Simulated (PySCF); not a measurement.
# C₇H₅N: electronic excitations

Aim: predict the electronic excitations of C₇H₅N (`N#Cc1ccccc1`).

Computed with PySCF 2.14.0, with density-fitted response routines of our own, on a single molecule in the gas phase. Atoms are numbered from 0 throughout.

## 1. Starting geometry

13 atoms, charge 0, multiplicity 1; geometry from: GFN2-xTB.

Bonds of the start (Å): N0–C1 1.15, C1–C2 1.41, C2–C3 1.40, C3–C4 1.38, C4–C5 1.39, C5–C6 1.39, C6–C7 1.38, C7–C2 1.40, C3–H8 1.08, C4–H9 1.08, C5–H10 1.08, C6–H11 1.08, C7–H12 1.08.

## 2. Excited states and response: wB97X-D/def2-SVPD

Job settings and geometry (Å):

```
{"job": {"kind": "uv", "xc": "wB97X-D", "basis": "def2-SVPD", "nstates": 8, "ntriplets": 3}, "charge": 0, "multiplicity": 1}
N      3.560143     0.626991     0.034732
C      2.430993     0.429019     0.024011
C      1.038044     0.183621     0.009784
C      0.143093     1.249965     0.100803
C     -1.216135     1.002352     0.085713
C     -1.686559    -0.297390    -0.020972
C     -0.797412    -1.357332    -0.110558
C      0.564424    -1.124549    -0.093950
H      0.520648     2.258611     0.181819
H     -1.911349     1.825464     0.158309
H     -2.749704    -0.484974    -0.034228
H     -1.166963    -2.368665    -0.192626
H      1.266388    -1.942627    -0.160566
```

With the program's defaults for keys left out, this is: TDDFT wB97X-D/def2-SVPD, vertical, gas phase, core orbitals frozen in the response.

What will the session give for the following? lowest singlet (wB97X-D/def2-SVPD); brightest single state of those computed; lowest triplet. Wanted: lowest singlet; brightest single state of those computed; lowest triplet.

The runs gave:

```
                                quantity                        value
      lowest singlet (wB97X-D/def2-SVPD)  5.32 eV (233 nm), f = 0.007
brightest single state of those computed  state 5, 6.95 eV, f = 0.600
                          lowest triplet                      3.93 eV
```

The lowest computed singlet (5.32 eV) lies 0.79 eV from the lowest measured one (4.53 eV): they may be different states (doubly excited ones can't be computed here), or differ by the method's error or as vertical against adiabatic energies. The first singlet state (HOMO−1→LUMO 0.61, HOMO→LUMO+1 0.37) lies at 5.32 eV and is weak; of the 8 states computed, the strongest absorption comes from state 5 at 6.95 eV. The lowest triplet lies 1.39 eV below the lowest singlet (triplets in Tamm-Dancoff, singlets in full TDDFT).

**Sources of the measured values.**

Loos, Jacquemin, substituted benzenes, arXiv:2401.13809 (2024) reports, for the gas: excitation to 1B 2(pi->pi*) 4.53 eV; excitation to 1A 1(pi->pi*) 5.53 eV.

The TDDFT wB97X-D/def2-SVPD run behind this (13 atoms in its input) needed 33 s of wall time on one thread (processor not recorded).
